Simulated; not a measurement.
# TlInTe₂ (I4/mcm, No. 140)

Level of theory: r²SCAN (PAW).

Numerical settings: plane-wave cutoff 560 eV, 6×6×6 k mesh, Fermi–Dirac smearing 0.01 eV, scalar-relativistic PAW data made under PBE.

Cell: relaxed at this level.

```json
{
  "band_gap": "1.02 eV (on the SCF k mesh)",
  "Γ–Γ gap": "2.91 eV",
  "equilibrium_lattice_constant_a": "8.655 Å",
  "lattice_parameter_c": "7.280 Å",
  "bulk modulus B0": "22.8 GPa"
}
```

Measured, for comparison: band gap 0.75 ± 0.05 eV (temperature not stated, midpoint of the printed range, thermal gap, spread of authors; as tabulated in arXiv:0804.1639).

Note: for a layered or molecular solid the relaxed cell lies over 5 % above the published volume, where the minimum can be shallow; the cell comes from a level without a dispersion term, which matters for the spacing of layers, chains or molecules; the bulk modulus is −V dP/dV from two relaxed cells at ±2 % in volume; the volume lies 5 % above that of the published cell.

Spin–orbit coupling is not included; with these elements it can move the gap by several tenths of an eV or more.

The computed numbers hold no vibrational or temperature effects.
